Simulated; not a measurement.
Data sheet: Pd (DFT)

Pd:
Space group Fm-3m (No. 225); a = 3.9073 Å, b = 3.9073 Å, c = 3.9073 Å, α = 90.00°, β = 90.00°, γ = 90.00°

```csv
atom,site,symmetry,x,y,z
Pd,4a,m-3m,0.0000,0.0000,0.0000
```
(The calculation used a cell of 1 atom; values per cell refer to that cell.)

Space group Fm-3m (No. 225), fcc (Cu type); conventional cell a = 3.907 Å, b = 3.907 Å, c = 3.907 Å, α = 90.00°, β = 90.00°, γ = 90.00°.

Method: the unnamed program at the r²SCAN level (PAW). Geometry: relaxed at this level of theory. Other levels are named where they apply.

### Cell and energy

```yaml
volume_per_atom: 14.91 Å³
density: 11.85 g/cm³
```

### Electronic structure

```yaml
electronic_character: metallic (no gap)
Density of states at the Fermi level: 2.3 states/eV per atom (mean over ±0.08 eV)
```

Measured values beside these (the calculation is for a static lattice, so differences also hold thermal and zero-point effects unless the basis says static lattice):

| quantity | measured | r²SCAN | basis and source |
|---|---|---|---|
| a (Å) | 3.876 | 3.907 | static lattice; 0 K; static lattice: zero-point anharmonic expansion removed; as given in Daniel Mejia-Rodriguez, S. B. Trickey, Physical review. B. (2018), arXiv:1807.09216 |

Symmetry was held in the r²SCAN relaxation. No spin polarisation was allowed. Scalar-relativistic: spin–orbit coupling is off unless named, which matters more the heavier the elements.

Potentials: the later of the program's two PAW sets.
